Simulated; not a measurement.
Cubic ReO3, treated with PBEsol+SOC (plane waves, PAW).

Run with plane-wave cutoff 520 eV, 14×14×14 k mesh, Fermi–Dirac smearing 0.05 eV, PAW data made under PBE.

Equation-of-state points:

| V (Å³/atom) | E − E_lowest (meV/atom) |
|---|---|
| 12.358 | 42.73 |
| 12.621 | 18.26 |
| 12.884 | 4.39 |
| 13.147 | 0.00 |
| 13.410 | 4.08 |
| 13.673 | 15.73 |
| 13.936 | 34.14 |

### Question
Fit the third-order Birch–Murnaghan equation and give B0 and B′.

### Answer
V0 = 13.147 Å³/atom, B0 = 258 GPa, B′ = 4.6 (fit to the energies at full precision).

Measured, for comparison: equilibrium volume per atom 13.18 Å³/atom (12 K, no zero-point or thermal correction; as tabulated in Božin et al. (2012), arXiv:1206.7116). Computed less measured: equilibrium volume per atom -0.2 %. A static lattice is as a rule a little smaller and stiffer than an uncorrected measurement, which can account for part of this in the equilibrium volume per atom.

Static lattice: no zero-point or thermal effects.

The program is a first-principles code.
